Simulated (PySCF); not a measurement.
PySCF input (PW6B95/def2-TZVPD):

```python
from pyscf import gto, scf, dft

mol = gto.M(
    atom='''
    P    -0.00494663   -0.00315703    0.11662516
    H     0.03811855    1.04938416   -0.84687971
    H     0.03608089   -1.00202865   -0.90249773
    ''',
    basis='def2-tzvpd',
    charge=1,
    spin=0,
    verbose=4,
)

mf = dft.RKS(mol, xc='pw6b95').density_fit(auxbasis='def2-universal-jkfit')
mf.grids.level = 3
mf.conv_tol = 1e-9
mf.max_cycle = 100
mf.max_memory = 1500
mf.kernel()
if not mf.converged:
    mf = mf.newton()
    mf.kernel(mf.make_rdm1())
mf.analyze()
```

Output:

```
PySCF version 2.14.0

[INPUT] verbose = 4
[INPUT] num. atoms = 3
[INPUT] num. electrons = 16
[INPUT] charge = 1
[INPUT] spin (= nelec alpha-beta = 2S) = 0
[INPUT] symmetry False subgroup None
[INPUT] Mole.unit = angstrom
[INPUT] Symbol           X                Y                Z      unit          X                Y                Z       unit  Magmom
[INPUT]  1 P     -0.004946630000  -0.003157030000   0.116625160000 AA   -0.009347775940  -0.005965922067   0.220389611634 Bohr   0.0
[INPUT]  2 H      0.038118550000   1.049384160000  -0.846879710000 AA    0.072033619766   1.983048661857  -1.600370712351 Bohr   0.0
[INPUT]  3 H      0.036080890000  -1.002028650000  -0.902497730000 AA    0.068183000431  -1.893559717468  -1.705473537742 Bohr   0.0

nuclear repulsion = 11.3781527207468
number of shells = 25
number of NR pGTOs = 91
number of NR cGTOs = 61
basis = def2-tzvpd
ecp = {}

******** <class 'pyscf.df.df_jk.DFRKS'> ********
method = DFRKS
initial guess = minao
damping factor = 0
level_shift factor = 0
DIIS = <class 'pyscf.scf.diis.CDIIS'>
diis_start_cycle = 1
diis_space = 8
diis_damp = 0
SCF conv_tol = 1e-09
SCF conv_tol_grad = None
SCF max_cycles = 100
direct_scf = False
XC library pyscf.dft.libxc version 7.1.2
    S. Lehtola, C. Steigemann, M. J. T. Oliveira, and M. A. L. Marques,  SoftwareX 7, 1–5 (2018)
XC functionals = pw6b95
    Y. Zhao and D. G. Truhlar,  J. Phys. Chem. A 109, 5656 (2005)
radial grids:
    Treutler-Ahlrichs [JCP 102, 346 (1995); DOI:10.1063/1.469408] (M4) radial grids

becke partition: Becke, JCP 88, 2547 (1988); DOI:10.1063/1.454033
pruning grids: <function nwchem_prune>
grids dens level: 3
symmetrized grids: False
atomic radii adjust function: <function treutler_atomic_radii_adjust>
small_rho_cutoff = 0
Set gradient conv threshold to 3.16228e-05
Initial guess from minao.
tot grids = 38800
******** <class 'pyscf.df.df.DF'> ********
auxbasis = def2-universal-jkfit
init E= -342.630976478477
  HOMO = -0.317550396187752  LUMO = -0.213768041344633  gap/eV = 2.82406
cycle= 1 E= -342.414500564119  delta_E= 0.216  |g|= 0.27  |ddm|= 1.16
  HOMO = -0.673642423578718  LUMO = -0.51882962870561  gap/eV = 4.21267
cycle= 2 E= -342.434188969027  delta_E= -0.0197  |g|= 0.174  |ddm|= 0.589
  HOMO = -0.632085679669952  LUMO = -0.470269692408021  gap/eV = 4.40324
cycle= 3 E= -342.440057882841  delta_E= -0.00587  |g|= 0.0132  |ddm|= 0.269
  HOMO = -0.627113276352157  LUMO = -0.463888468331875  gap/eV = 4.44157
cycle= 4 E= -342.440099255612  delta_E= -4.14e-05  |g|= 0.00316  |ddm|= 0.0245
  HOMO = -0.626803440804432  LUMO = -0.463742215320039  gap/eV = 4.43712
cycle= 5 E= -342.440101954453  delta_E= -2.7e-06  |g|= 0.000642  |ddm|= 0.00326
  HOMO = -0.626946978715628  LUMO = -0.463852763400926  gap/eV = 4.43802
cycle= 6 E= -342.440102106181  delta_E= -1.52e-07  |g|= 7.67e-05  |ddm|= 0.000871
  HOMO = -0.626936230653932  LUMO = -0.463841115424538  gap/eV = 4.43804
cycle= 7 E= -342.440102108794  delta_E= -2.61e-09  |g|= 7.11e-06  |ddm|= 0.000124
  HOMO = -0.626936280444982  LUMO = -0.46384153349725  gap/eV = 4.43803
cycle= 8 E= -342.440102108814  delta_E= -1.97e-11  |g|= 3.7e-07  |ddm|= 1.14e-05
  HOMO = -0.626936422447004  LUMO = -0.463841641393675  gap/eV = 4.43804
Extra cycle  E= -342.440102108813  delta_E= 9.66e-13  |g|= 1.57e-07  |ddm|= 8.86e-07
converged SCF energy = -342.440102108813
**** SCF Summaries ****
Total Energy =                        -342.440102108812937
Nuclear Repulsion Energy =              11.378152720746751
One-electron Energy =                 -489.780587273416700
Two-electron Energy =                  135.962332443857008
Two-electron Coulomb Energy =          159.913463745170077
DFT Exchange-Correlation Energy =      -23.951131301313055
HOMO-LUMO gap [eV] =                     4.438035045089535
**** MO energy ****
MO #1   energy= -77.8049160912874  occ= 2
MO #2   energy= -7.02893396325853  occ= 2
MO #3   energy= -5.17194094180692  occ= 2
MO #4   energy= -5.15928297718002  occ= 2
MO #5   energy= -5.15632434060701  occ= 2
MO #6   energy= -0.963941712320359 occ= 2
MO #7   energy= -0.702945426456322 occ= 2
MO #8   energy= -0.626936422447004 occ= 2
MO #9   energy= -0.463841641393675 occ= 0
MO #10  energy= -0.244273549999805 occ= 0
MO #11  energy= -0.207344027892482 occ= 0
MO #12  energy= -0.146292377068185 occ= 0
MO #13  energy= -0.121346995254333 occ= 0
MO #14  energy= -0.117359062706774 occ= 0
MO #15  energy= -0.113788689629702 occ= 0
MO #16  energy= -0.0797213136672514 occ= 0
MO #17  energy= -0.0607878156092934 occ= 0
MO #18  energy= -0.0212615388359172 occ= 0
MO #19  energy= 0.0146435978972416 occ= 0
MO #20  energy= 0.0176328301034747 occ= 0
MO #21  energy= 0.0722723769802385 occ= 0
MO #22  energy= 0.0723413459397046 occ= 0
MO #23  energy= 0.0795589912580616 occ= 0
MO #24  energy= 0.126769154697543  occ= 0
MO #25  energy= 0.141461749100793  occ= 0
MO #26  energy= 0.144858453754196  occ= 0
MO #27  energy= 0.153448665899813  occ= 0
MO #28  energy= 0.15479926984158   occ= 0
MO #29  energy= 0.18837519617409   occ= 0
MO #30  energy= 0.198341874097754  occ= 0
MO #31  energy= 0.291555983538919  occ= 0
MO #32  energy= 0.331019284382402  occ= 0
MO #33  energy= 0.443281435066963  occ= 0
MO #34  energy= 0.528260296578807  occ= 0
MO #35  energy= 0.952639073800897  occ= 0
MO #36  energy= 0.957619504650112  occ= 0
MO #37  energy= 0.962960657682462  occ= 0
MO #38  energy= 0.99207600910329   occ= 0
MO #39  energy= 1.01345334169945   occ= 0
MO #40  energy= 1.02458298443645   occ= 0
MO #41  energy= 1.02680305074846   occ= 0
MO #42  energy= 1.03003268837871   occ= 0
MO #43  energy= 1.03753527344359   occ= 0
MO #44  energy= 1.04699340159441   occ= 0
MO #45  energy= 1.16161459101904   occ= 0
MO #46  energy= 1.17446213656982   occ= 0
MO #47  energy= 1.18775204343821   occ= 0
MO #48  energy= 1.38859566273355   occ= 0
MO #49  energy= 1.44289679976873   occ= 0
MO #50  energy= 1.58692098089272   occ= 0
MO #51  energy= 1.69417959317293   occ= 0
MO #52  energy= 1.74393584723161   occ= 0
MO #53  energy= 1.87474600076622   occ= 0
MO #54  energy= 2.2290126107199    occ= 0
MO #55  energy= 2.44124455989303   occ= 0
MO #56  energy= 2.47501316981317   occ= 0
MO #57  energy= 2.53620135281514   occ= 0
MO #58  energy= 6.86589170194892   occ= 0
MO #59  energy= 7.00554878698944   occ= 0
MO #60  energy= 7.01513830822547   occ= 0
MO #61  energy= 13.7635350680193   occ= 0
 ** Mulliken pop on meta-lowdin orthogonal AOs  **
 ** Mulliken pop  **
pop of  0 P 1s            1.99997
pop of  0 P 2s            1.99747
pop of  0 P 3s            1.75746
pop of  0 P 4s            0.00966
pop of  0 P 5s            0.00020
pop of  0 P 6s            0.00003
pop of  0 P 2px           1.99971
pop of  0 P 2py           1.99990
pop of  0 P 2pz           1.99992
pop of  0 P 3px           0.00265
pop of  0 P 3py           0.99960
pop of  0 P 3pz           1.35917
pop of  0 P 4px           0.00004
pop of  0 P 4py           0.02289
pop of  0 P 4pz           0.01360
pop of  0 P 5px           0.00006
pop of  0 P 5py           0.00111
pop of  0 P 5pz           0.00041
pop of  0 P 6px           0.00000
pop of  0 P 6py           0.00040
pop of  0 P 6pz           0.00039
pop of  0 P 3dxy          0.00003
pop of  0 P 3dyz          0.01926
pop of  0 P 3dz^2         0.00836
pop of  0 P 3dxz          0.00010
pop of  0 P 3dx2-y2       0.00567
pop of  0 P 4dxy          0.00000
pop of  0 P 4dyz          0.00219
pop of  0 P 4dz^2         0.00010
pop of  0 P 4dxz          0.00000
pop of  0 P 4dx2-y2       0.00019
pop of  0 P 5dxy          0.00000
pop of  0 P 5dyz          0.00000
pop of  0 P 5dz^2         0.00002
pop of  0 P 5dxz          0.00000
pop of  0 P 5dx2-y2       0.00006
pop of  0 P 4f-3          0.00000
pop of  0 P 4f-2          0.00000
pop of  0 P 4f-1          0.00001
pop of  0 P 4f+0          0.00011
pop of  0 P 4f+1          0.00000
pop of  0 P 4f+2          0.00112
pop of  0 P 4f+3          0.00000
pop of  1 H 1s            0.87523
pop of  1 H 2s            0.01333
pop of  1 H 3s            0.00142
pop of  1 H 2px           0.00001
pop of  1 H 2py           0.00470
pop of  1 H 2pz           0.00231
pop of  1 H 3px           0.00001
pop of  1 H 3py           0.00066
pop of  1 H 3pz           0.00141
pop of  2 H 1s            0.87523
pop of  2 H 2s            0.01333
pop of  2 H 3s            0.00142
pop of  2 H 2px           0.00001
pop of  2 H 2py           0.00435
pop of  2 H 2pz           0.00266
pop of  2 H 3px           0.00001
pop of  2 H 3py           0.00072
pop of  2 H 3pz           0.00135
 ** Mulliken atomic charges  **
charge of    0P =      0.79813
charge of    1H =      0.10093
charge of    2H =      0.10094

WARN: System has nonzero charge 1; the dipole moment is origin-dependent.
Location of origin: [0. 0. 0.]

Dipole moment(X, Y, Z, Debye):  0.03443,  0.02196, -0.81143
```
